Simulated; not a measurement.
Data:

CdO:
```yaml
crystal:
  lattice:
    - [0.00000, 2.34539, 2.34539]
    - [2.34539, 0.00000, 2.34539]
    - [2.34539, 2.34539, 0.00000]
  atoms:
    - { symbol: Cd, position: [0.00000, 0.00000, 0.00000] }
    - { symbol: O, position: [0.50000, 0.50000, 0.50000] }
```

This is the PBEsol-relaxed structure.

**Question.** All from PBEsol (plane waves, PAW), unless another level is named. Estimate the bulk modulus (Birch–Murnaghan fit).

**Answer.** 145 GPa.

**Question.** Give the elastic constants (relaxed ions, GPa).

**Answer.** C11 = 213, C12 = 111, C44 = 47.0.

**Question.** And the highest zone-centre frequency?

**Answer.** 31.4 meV.

Space group Fm-3m (rock salt). The PBEsol relaxation kept the symmetry of its start. The measured gap is 0.84 eV (lower of two indirect gaps; 0 K or low temperature; 100 K; as given in E. Menéndez-Proupin, G. Gutiérrez, E. Palmero et al., Physical Review B (2004), arXiv:cond-mat/0405700), which this level misses. As this level gives no gap, shear constants depend on the k-mesh and smearing (Fermi–Dirac, 0.1 eV here).

Potentials: the earlier of the program's two PAW sets. The files were generated under PBE; for other functionals the program regenerates the frozen cores, and for LDA and PBEsol the local potential too.
